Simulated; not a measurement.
We consider rock-salt BaSe, described by PBE0 (PAW).

Run with plane-wave cutoff 460 eV, 8×8×8 k mesh, Fermi–Dirac smearing 0.01 eV, scalar-relativistic PAW data made under PBE.

The cell is scaled about its equilibrium volume:

| V (Å³/atom) | P (GPa) | direct gap at Γ (eV) | smallest gap on the k mesh (eV) |
|---|---|---|---|
| 34.617 | 2.28 | 4.854 | 3.401 |
| 35.276 | 1.41 | 4.761 | 3.436 |
| 36.439 | 0.06 | 4.604 | 3.491 |
| 37.350 | -0.84 | 4.488 | 3.529 |
| 38.261 | -1.63 | 4.378 | 3.562 |

The fundamental gap (3.49 eV at the equilibrium volume, on the SCF mesh) lies elsewhere than Γ–Γ.

Measured, for comparison: band gap 3.42 eV (2 K, no zero-point or thermal correction, indirect Γ–X, single crystal, as cited; as tabulated in Sobolev et al. (2017), doi:10.1007/s10812-017-0427-1).

Spin–orbit coupling is not included.
